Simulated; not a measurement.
With the unnamed program at the LDA level (PAW), Cu$_{3}$Au in the Cu3Au type structure (Pm-3m) relaxes to a = 3.671 Å. Cu has 12 nearest neighbours from 2.60 Å (cuboctahedral); Au has 12 nearest neighbours from 2.60 Å (cuboctahedral). Its formation energy from the elements is -43 meV/atom, with no fitted shifts.

Electronic character: metallic (no gap).

An equation-of-state fit gives a bulk modulus of 190 GPa. The relaxed-ion elastic constants in GPa are C11 = 238, C12 = 166, C44 = 84.5. The elastic constants imply a Debye temperature near 311 K. The highest mode at Γ lies at 6.96 THz.

Measured, for comparison: a (Å) 3.750 [temperature not stated; as given in Niraj K. Nepal, Santosh Adhikari, Jefferson E. Bates et al., Physical review. B. (2019), arXiv:1905.09348] against 3.671; ΔH_f (eV/atom) -0.07 [room temperature; 320 K; as given in Niraj K. Nepal, Santosh Adhikari, Jefferson E. Bates et al., Physical review. B. (2019), arXiv:1905.09348] against -0.04. The calculation is for a static lattice.

The cell was relaxed with LDA under the symmetry of its start. No spin polarisation was allowed. As this level gives no gap, shear constants depend on the k-mesh and smearing (Fermi–Dirac, 0.1 eV here). As this level gives no gap, phonon frequencies hold no LO–TO term and depend on the k-mesh and smearing (Fermi–Dirac, 0.1 eV here). The references are the lowest solids computed at this level, not always the standard phases. Scalar-relativistic: spin–orbit coupling is off unless named, which matters more the heavier the elements.

Potentials: the earlier of the program's two PAW sets. The files were generated under PBE; for other functionals the program regenerates the frozen cores, and for LDA and PBEsol the local potential too.
